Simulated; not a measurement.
Task: Cu3Au (Cu3Au type, Pm-3m) is relaxed with the unnamed program at the LDA level (PAW). What lattice parameters of the conventional cell result?

Result: a = 3.672 Å.

Measured, for comparison: a (Å) 3.750 [temperature not stated; as given in Niraj K. Nepal, Santosh Adhikari, Jefferson E. Bates et al., Physical review. B. (2019), arXiv:1905.09348] against 3.672. The calculation is for a static lattice.

Symmetry was held in the LDA relaxation; of distortions, only those at the zone centre were tested. No spin polarisation was allowed. Spin–orbit coupling is left out wherever it is not named.

Potentials: the later of the program's two PAW sets.
